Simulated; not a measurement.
bcc Rb was calculated with PBE (PAW).

Settings: plane-wave cutoff 500 eV, 2×2×2 k mesh, Fermi–Dirac smearing 0.1 eV, cell of 250 sites, scalar-relativistic PAW data made under PBE.

### Question
Estimate the vacancy formation energy and vacancy formation energy before relaxation that the calculation returns.

### Answer

vacancy formation energy: 0.24 eV
vacancy formation energy before relaxation: 0.32 eV

Measured, for comparison: vacancy formation energy 0.3 eV (no zero-point or thermal correction, monovacancy; as tabulated in Riffe and Christensen (2024), arXiv:2406.09527). Computed (rounded) less measured: vacancy formation energy within the reference's last digit.

Note: energies are extrapolated to zero smearing, and mesh and cell size move such values by some hundredths of an eV or more.

Computed values are for the static lattice.
